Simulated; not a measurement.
Rock-salt MgSe: properties by level of theory

Reference values: lattice constant a 5.46 Å (measured, room temperature, not corrected to a static lattice; as tabulated in Lucero et al. (2012), arXiv:1111.4515).

| level (code) | lattice parameter a (Å) | cohesive energy (eV/atom) | band gap (eV) |
|---|---|---|---|
| LDA | 5.391 | 3.94 | 1.65 |
| BLYP | 5.579 | 2.84 | 1.88 |
| RPBE | 5.563 | 3.00 | 1.95 |
| r²SCAN-D4 | 5.451 | 3.69 | 2.50 |
| r²SCAN+rVV10 | 5.454 | 3.73 | 2.47 |
| HSE06 | 5.465 | 3.36 | 2.67 |

Computed values are for a static lattice. Spin–orbit coupling is included only where a level's name says +SOC; with heavier elements it mostly lowers gaps and can invert bands.  Lattice parameters and cohesive energies are at each level's own equilibrium cell. Band gaps are at the measured cell, except: r²SCAN-D4 at the level's own equilibrium cell; r²SCAN+rVV10 at the level's own relaxed cell. Cutoffs and k meshes differ between the levels. The program's density-functional and Hartree–Fock values are scalar-relativistic unless marked +SOC, with PAW data made under PBE.

The program's density-functional and Hartree–Fock values are scalar-relativistic unless marked +SOC, with PAW data made under PBE.

Free atoms are spin-polarised, in the lowest state found; at levels without +SOC their spin–orbit coupling is left out.

Static lattice: no zero-point or thermal effects.

The program is a quantum-chemistry and plane-wave code.
